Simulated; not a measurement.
# BH₃Cl (doublet): B3LYP, BHLYP, wB97M-V over a scan of the distance B1–H4 along a hydrogen transfer, cc-pVDZ

How well do these functionals follow the top wave-function level for BH₃Cl (doublet) over a scan of the distance B1–H4 along a hydrogen transfer?

The runs use an electronic-structure code, Gaussian basis; cc-pVDZ, all electrons in the functionals.

The runs, in order: B3LYP, BHLYP, wB97M-V, at 1.110 Å; 1.194 Å; 1.238 Å; 1.282 Å; 1.327 Å; 1.371 Å; 1.415 Å; 1.460 Å; 1.504 Å.

19 further runs of the same task are left out: 9 for a known fault of the program, 1 for a mislabelled method, 5 that didn't finish, 4 set aside as unsound or not needed.

### Step 1. The system

The geometry derives from fragments relaxed apart (PBE0/def2-TZVP) and kept rigid, so it is no stationary point. A hydrogen atom is moved between rigid fragments.

5 atoms, charge 0, spin multiplicity 2.

Atoms are counted from 1 here; the program's logs count them from 0.

Bond lengths: B1–H2 1.193 Å, B1–H3 1.193 Å, B1–H4 1.193 Å. Angles: H2–B1–H3 120.0°, H2–B1–H4 120.0°, H3–B1–H4 120.0°.

Coordinates:

```
B    -2.0529    0.0000    0.0000
H    -2.6496    1.0336    0.0000
H    -2.6496   -1.0336    0.0000
H    -0.8594    0.0000    0.0000
Cl    0.8011    0.0000    0.0000
```

No dispersion term is added; wB97M-V holds VV10 nonlocal correlation. B3LYP takes the VWN-RPA correlation.

The geometry shown and the zero of energy belong to the point 1.194 Å. The yardstick, UCCSDT(Q), and other wave-function levels (R restricted, U unrestricted, valence and pair active spaces) come from earlier runs.

### Step 2. B3LYP, 1.110 Å

Input file in.yaml:

```yaml
crystal:
  periodic: [false, false, false]
  atoms:
    - {symbol: B, position_ang: [-2.051191, 0.000000, 0.000000]}
    - {symbol: H, position_ang: [-2.647924, 1.033571, 0.000000]}
    - {symbol: H, position_ang: [-2.647924, -1.033571, 0.000000]}
    - {symbol: H, position_ang: [-0.941191, 0.000000, 0.000000]}
    - {symbol: Cl, position_ang: [0.802809, 0.000000, 0.000000]}
basis:
  gaussian: {orbitals: cc-pVDZ}
magnetization: {spin_polarized: true, initial_magnetization: 1}
hamiltonian: {xc: {name: B3LYP}}
```

The run is started by

```sh
$ dft run in.yaml --threads 1 --pin off --events-out ev --progress --plain --max-ram 2393MiB
```

What it wrote, shortened:

```text
Functional definition: B3LYP
  name "B3LYP"
  cite "Stephens, Devlin, Chabalowski & Frisch, J. Phys. Chem. 98, 11623 (1994) doi:10.1021/j100096a001"
  cite "Becke, Phys. Rev. A 38, 3098 (1988) doi:10.1103/PhysRevA.38.3098"
  cite "Lee, Yang & Parr, Phys. Rev. B 37, 785 (1988) doi:10.1103/PhysRevB.37.785"
  cite "Vosko, Wilk & Nusair, Can. J. Phys. 58, 1200 (1980) doi:10.1139/p80-159"
[...]
457 factors; integrals over basis functions are off by at most 1.1e-3 eV
[...]
mean field -13245.50950126 eV, -486.7634960425 hartree, gradient 2.0e-5 eV, S^2 0.752692; 1 other end points of the search recorded, 0 dependent functions left out
reference -13245.50970285 eV, -486.7635034507 hartree; 13, 12 occupied and 34, 35 virtual orbitals, 457 factors
Total energy: -13245.50970285 eV, -486.7635034507 hartree
```

Wall time 1.6 s (1 thread of Arm Neoverse V1, shared host).

From the report: ⟨S²⟩ of the determinant 0.753 (pure doublet: 0.75).

### Step 3. B3LYP, 1.194 Å

Input file in.yaml:

```yaml
crystal:
  periodic: [false, false, false]
  atoms:
    - {symbol: B, position_ang: [-2.052898, 0.000000, 0.000000]}
    - {symbol: H, position_ang: [-2.649631, 1.033571, 0.000000]}
    - {symbol: H, position_ang: [-2.649631, -1.033571, 0.000000]}
    - {symbol: H, position_ang: [-0.859433, 0.000000, 0.000000]}
    - {symbol: Cl, position_ang: [0.801102, 0.000000, 0.000000]}
basis:
  gaussian: {orbitals: cc-pVDZ}
magnetization: {spin_polarized: true, initial_magnetization: 1}
hamiltonian: {xc: {name: B3LYP}}
```

Same command.

What it wrote, shortened:

```text
Functional definition: B3LYP
  name "B3LYP"
  cite "Stephens, Devlin, Chabalowski & Frisch, J. Phys. Chem. 98, 11623 (1994) doi:10.1021/j100096a001"
  cite "Becke, Phys. Rev. A 38, 3098 (1988) doi:10.1103/PhysRevA.38.3098"
  cite "Lee, Yang & Parr, Phys. Rev. B 37, 785 (1988) doi:10.1103/PhysRevB.37.785"
  cite "Vosko, Wilk & Nusair, Can. J. Phys. 58, 1200 (1980) doi:10.1139/p80-159"
[...]
457 factors; integrals over basis functions are off by at most 1.2e-3 eV
[...]
mean field -13245.68429729 eV, -486.7699196783 hartree, gradient 1.4e-5 eV, S^2 0.753090; 1 other end points of the search recorded, 0 dependent functions left out
reference -13245.68449886 eV, -486.7699270857 hartree; 13, 12 occupied and 34, 35 virtual orbitals, 457 factors
Total energy: -13245.68449886 eV, -486.7699270857 hartree
```

Run time: 1.4 s. Hardware: 1 thread of Arm Neoverse V1, shared host.

From the report: ⟨S²⟩ of the determinant 0.753 (pure doublet: 0.75).

### Step 4. B3LYP, 1.238 Å

Input file in.yaml:

```yaml
crystal:
  periodic: [false, false, false]
  atoms:
    - {symbol: B, position_ang: [-2.053809, 0.000000, 0.000000]}
    - {symbol: H, position_ang: [-2.650542, 1.033571, 0.000000]}
    - {symbol: H, position_ang: [-2.650542, -1.033571, 0.000000]}
    - {symbol: H, position_ang: [-0.815809, 0.000000, 0.000000]}
    - {symbol: Cl, position_ang: [0.800191, 0.000000, 0.000000]}
basis:
  gaussian: {orbitals: cc-pVDZ}
magnetization: {spin_polarized: true, initial_magnetization: 1}
hamiltonian: {xc: {name: B3LYP}}
```

The command is unchanged.

What it wrote, shortened:

```text
Functional definition: B3LYP
  name "B3LYP"
  cite "Stephens, Devlin, Chabalowski & Frisch, J. Phys. Chem. 98, 11623 (1994) doi:10.1021/j100096a001"
  cite "Becke, Phys. Rev. A 38, 3098 (1988) doi:10.1103/PhysRevA.38.3098"
  cite "Lee, Yang & Parr, Phys. Rev. B 37, 785 (1988) doi:10.1103/PhysRevB.37.785"
  cite "Vosko, Wilk & Nusair, Can. J. Phys. 58, 1200 (1980) doi:10.1139/p80-159"
[...]
457 factors; integrals over basis functions are off by at most 1.2e-3 eV
[...]
mean field -13245.71305383 eV, -486.7709764616 hartree, gradient 1.5e-5 eV, S^2 0.753335; 0 other end points of the search recorded, 0 dependent functions left out
reference -13245.71325556 eV, -486.7709838748 hartree; 13, 12 occupied and 34, 35 virtual orbitals, 457 factors
Total energy: -13245.71325556 eV, -486.7709838748 hartree
```

Wall time 1.4 s (1 thread of Arm Neoverse V1, shared host).

From the report: ⟨S²⟩ of the determinant 0.753 (pure doublet: 0.75).

From 1.194 Å: -2.8 kJ/mol.

### Step 5. B3LYP, 1.282 Å

Input file in.yaml:

```yaml
crystal:
  periodic: [false, false, false]
  atoms:
    - {symbol: B, position_ang: [-2.054708, 0.000000, 0.000000]}
    - {symbol: H, position_ang: [-2.651442, 1.033571, 0.000000]}
    - {symbol: H, position_ang: [-2.651442, -1.033571, 0.000000]}
    - {symbol: H, position_ang: [-0.772708, 0.000000, 0.000000]}
    - {symbol: Cl, position_ang: [0.799292, 0.000000, 0.000000]}
basis:
  gaussian: {orbitals: cc-pVDZ}
magnetization: {spin_polarized: true, initial_magnetization: 1}
hamiltonian: {xc: {name: B3LYP}}
```

Same command.

What it wrote, shortened:

```text
Functional definition: B3LYP
  name "B3LYP"
  cite "Stephens, Devlin, Chabalowski & Frisch, J. Phys. Chem. 98, 11623 (1994) doi:10.1021/j100096a001"
  cite "Becke, Phys. Rev. A 38, 3098 (1988) doi:10.1103/PhysRevA.38.3098"
  cite "Lee, Yang & Parr, Phys. Rev. B 37, 785 (1988) doi:10.1103/PhysRevB.37.785"
  cite "Vosko, Wilk & Nusair, Can. J. Phys. 58, 1200 (1980) doi:10.1139/p80-159"
[...]
455 factors; integrals over basis functions are off by at most 1.6e-3 eV
[...]
mean field -13245.71204476 eV, -486.7709393790 hartree, gradient 7.9e-5 eV, S^2 0.753571; 0 other end points of the search recorded, 0 dependent functions left out
reference -13245.71224677 eV, -486.7709468026 hartree; 13, 12 occupied and 34, 35 virtual orbitals, 455 factors
Total energy: -13245.71224677 eV, -486.7709468026 hartree
```

It took 1.3 s on 1 thread of Arm Neoverse V1, shared host.

From the report: ⟨S²⟩ of the determinant 0.754 (pure doublet: 0.75).

From 1.194 Å: -2.7 kJ/mol.

### Step 6. B3LYP, 1.327 Å

Input file in.yaml:

```yaml
crystal:
  periodic: [false, false, false]
  atoms:
    - {symbol: B, position_ang: [-2.055629, 0.000000, 0.000000]}
    - {symbol: H, position_ang: [-2.652362, 1.033571, 0.000000]}
    - {symbol: H, position_ang: [-2.652362, -1.033571, 0.000000]}
    - {symbol: H, position_ang: [-0.728629, 0.000000, 0.000000]}
    - {symbol: Cl, position_ang: [0.798371, 0.000000, 0.000000]}
basis:
  gaussian: {orbitals: cc-pVDZ}
magnetization: {spin_polarized: true, initial_magnetization: 1}
hamiltonian: {xc: {name: B3LYP}}
```

Same command.

What it wrote, shortened:

```text
Functional definition: B3LYP
  name "B3LYP"
  cite "Stephens, Devlin, Chabalowski & Frisch, J. Phys. Chem. 98, 11623 (1994) doi:10.1021/j100096a001"
  cite "Becke, Phys. Rev. A 38, 3098 (1988) doi:10.1103/PhysRevA.38.3098"
  cite "Lee, Yang & Parr, Phys. Rev. B 37, 785 (1988) doi:10.1103/PhysRevB.37.785"
  cite "Vosko, Wilk & Nusair, Can. J. Phys. 58, 1200 (1980) doi:10.1139/p80-159"
[...]
455 factors; integrals over basis functions are off by at most 1.4e-3 eV
[...]
mean field -13245.68967938 eV, -486.7701174664 hartree, gradient 1.1e-5 eV, S^2 0.753764; 0 other end points of the search recorded, 0 dependent functions left out
reference -13245.68988182 eV, -486.7701249058 hartree; 13, 12 occupied and 34, 35 virtual orbitals, 455 factors
Total energy: -13245.68988182 eV, -486.7701249058 hartree
```

Run time: 1.3 s. Hardware: 1 thread of Arm Neoverse V1, shared host.

From the report: ⟨S²⟩ of the determinant 0.754 (pure doublet: 0.75).

From 1.194 Å: -0.5 kJ/mol.

### Step 7. B3LYP, 1.371 Å

Input file in.yaml:

```yaml
crystal:
  periodic: [false, false, false]
  atoms:
    - {symbol: B, position_ang: [-2.056528, 0.000000, 0.000000]}
    - {symbol: H, position_ang: [-2.653262, 1.033571, 0.000000]}
    - {symbol: H, position_ang: [-2.653262, -1.033571, 0.000000]}
    - {symbol: H, position_ang: [-0.685528, 0.000000, 0.000000]}
    - {symbol: Cl, position_ang: [0.797472, 0.000000, 0.000000]}
basis:
  gaussian: {orbitals: cc-pVDZ}
magnetization: {spin_polarized: true, initial_magnetization: 1}
hamiltonian: {xc: {name: B3LYP}}
```

Launched as before.

What it wrote, shortened:

```text
Functional definition: B3LYP
  name "B3LYP"
  cite "Stephens, Devlin, Chabalowski & Frisch, J. Phys. Chem. 98, 11623 (1994) doi:10.1021/j100096a001"
  cite "Becke, Phys. Rev. A 38, 3098 (1988) doi:10.1103/PhysRevA.38.3098"
  cite "Lee, Yang & Parr, Phys. Rev. B 37, 785 (1988) doi:10.1103/PhysRevB.37.785"
  cite "Vosko, Wilk & Nusair, Can. J. Phys. 58, 1200 (1980) doi:10.1139/p80-159"
[...]
455 factors; integrals over basis functions are off by at most 1.2e-3 eV
[...]
mean field -13245.65321116 eV, -486.7687772837 hartree, gradient 8.1e-5 eV, S^2 0.753861; 0 other end points of the search recorded, 0 dependent functions left out
reference -13245.65341414 eV, -486.7687847431 hartree; 13, 12 occupied and 34, 35 virtual orbitals, 455 factors
Total energy: -13245.65341414 eV, -486.7687847431 hartree
```

It took 1.3 s on 1 thread of Arm Neoverse V1, shared host.

From the report: ⟨S²⟩ of the determinant 0.754 (pure doublet: 0.75).

From 1.194 Å: +3.0 kJ/mol.

### Step 8. B3LYP, 1.415 Å

Input file in.yaml:

```yaml
crystal:
  periodic: [false, false, false]
  atoms:
    - {symbol: B, position_ang: [-2.057428, 0.000000, 0.000000]}
    - {symbol: H, position_ang: [-2.654162, 1.033571, 0.000000]}
    - {symbol: H, position_ang: [-2.654162, -1.033571, 0.000000]}
    - {symbol: H, position_ang: [-0.642428, 0.000000, 0.000000]}
    - {symbol: Cl, position_ang: [0.796572, 0.000000, 0.000000]}
basis:
  gaussian: {orbitals: cc-pVDZ}
magnetization: {spin_polarized: true, initial_magnetization: 1}
hamiltonian: {xc: {name: B3LYP}}
```

Same command.

What it wrote, shortened:

```text
Functional definition: B3LYP
  name "B3LYP"
  cite "Stephens, Devlin, Chabalowski & Frisch, J. Phys. Chem. 98, 11623 (1994) doi:10.1021/j100096a001"
  cite "Becke, Phys. Rev. A 38, 3098 (1988) doi:10.1103/PhysRevA.38.3098"
  cite "Lee, Yang & Parr, Phys. Rev. B 37, 785 (1988) doi:10.1103/PhysRevB.37.785"
  cite "Vosko, Wilk & Nusair, Can. J. Phys. 58, 1200 (1980) doi:10.1139/p80-159"
[...]
455 factors; integrals over basis functions are off by at most 1.1e-3 eV
[...]
mean field -13245.60572773 eV, -486.7670323000 hartree, gradient 7.9e-5 eV, S^2 0.753831; 0 other end points of the search recorded, 0 dependent functions left out
reference -13245.60593134 eV, -486.7670397826 hartree; 13, 12 occupied and 34, 35 virtual orbitals, 455 factors
Total energy: -13245.60593134 eV, -486.7670397826 hartree
```

Run time: 1.3 s. Hardware: 1 thread of Arm Neoverse V1, shared host.

From the report: ⟨S²⟩ of the determinant 0.754 (pure doublet: 0.75).

From 1.194 Å: +7.6 kJ/mol.

### Step 9. B3LYP, 1.460 Å

Input file in.yaml:

```yaml
crystal:
  periodic: [false, false, false]
  atoms:
    - {symbol: B, position_ang: [-2.058349, 0.000000, 0.000000]}
    - {symbol: H, position_ang: [-2.655082, 1.033571, 0.000000]}
    - {symbol: H, position_ang: [-2.655082, -1.033571, 0.000000]}
    - {symbol: H, position_ang: [-0.598349, 0.000000, 0.000000]}
    - {symbol: Cl, position_ang: [0.795651, 0.000000, 0.000000]}
basis:
  gaussian: {orbitals: cc-pVDZ}
magnetization: {spin_polarized: true, initial_magnetization: 1}
hamiltonian: {xc: {name: B3LYP}}
```

Launched as before.

What it wrote, shortened:

```text
Functional definition: B3LYP
  name "B3LYP"
  cite "Stephens, Devlin, Chabalowski & Frisch, J. Phys. Chem. 98, 11623 (1994) doi:10.1021/j100096a001"
  cite "Becke, Phys. Rev. A 38, 3098 (1988) doi:10.1103/PhysRevA.38.3098"
  cite "Lee, Yang & Parr, Phys. Rev. B 37, 785 (1988) doi:10.1103/PhysRevB.37.785"
  cite "Vosko, Wilk & Nusair, Can. J. Phys. 58, 1200 (1980) doi:10.1139/p80-159"
[...]
455 factors; integrals over basis functions are off by at most 1.3e-3 eV
[...]
mean field -13245.54591461 eV, -486.7648342083 hartree, gradient 7.3e-5 eV, S^2 0.753661; 0 other end points of the search recorded, 0 dependent functions left out
reference -13245.54611892 eV, -486.7648417165 hartree; 13, 12 occupied and 34, 35 virtual orbitals, 455 factors
Total energy: -13245.54611892 eV, -486.7648417165 hartree
```

Wall time 1.3 s (1 thread of Arm Neoverse V1, shared host).

From the report: ⟨S²⟩ of the determinant 0.754 (pure doublet: 0.75).

From 1.194 Å: +13.4 kJ/mol.

### Step 10. B3LYP, 1.504 Å

Input file in.yaml:

```yaml
crystal:
  periodic: [false, false, false]
  atoms:
    - {symbol: B, position_ang: [-2.059248, 0.000000, 0.000000]}
    - {symbol: H, position_ang: [-2.655982, 1.033571, 0.000000]}
    - {symbol: H, position_ang: [-2.655982, -1.033571, 0.000000]}
    - {symbol: H, position_ang: [-0.555248, 0.000000, 0.000000]}
    - {symbol: Cl, position_ang: [0.794752, 0.000000, 0.000000]}
basis:
  gaussian: {orbitals: cc-pVDZ}
magnetization: {spin_polarized: true, initial_magnetization: 1}
hamiltonian: {xc: {name: B3LYP}}
```

Launched as before.

What it wrote, shortened:

```text
Functional definition: B3LYP
  name "B3LYP"
  cite "Stephens, Devlin, Chabalowski & Frisch, J. Phys. Chem. 98, 11623 (1994) doi:10.1021/j100096a001"
  cite "Becke, Phys. Rev. A 38, 3098 (1988) doi:10.1103/PhysRevA.38.3098"
  cite "Lee, Yang & Parr, Phys. Rev. B 37, 785 (1988) doi:10.1103/PhysRevB.37.785"
  cite "Vosko, Wilk & Nusair, Can. J. Phys. 58, 1200 (1980) doi:10.1139/p80-159"
[...]
456 factors; integrals over basis functions are off by at most 1.4e-3 eV
[...]
mean field -13245.47280694 eV, -486.7621475510 hartree, gradient 7.2e-5 eV, S^2 0.753380; 0 other end points of the search recorded, 0 dependent functions left out
reference -13245.47301193 eV, -486.7621550843 hartree; 13, 12 occupied and 34, 35 virtual orbitals, 456 factors
Total energy: -13245.47301193 eV, -486.7621550843 hartree
```

Run time: 1.3 s. Hardware: 1 thread of Arm Neoverse V1, shared host.

From the report: ⟨S²⟩ of the determinant 0.753 (pure doublet: 0.75).

From 1.194 Å: +20.4 kJ/mol.

[end of part 1 of 3]
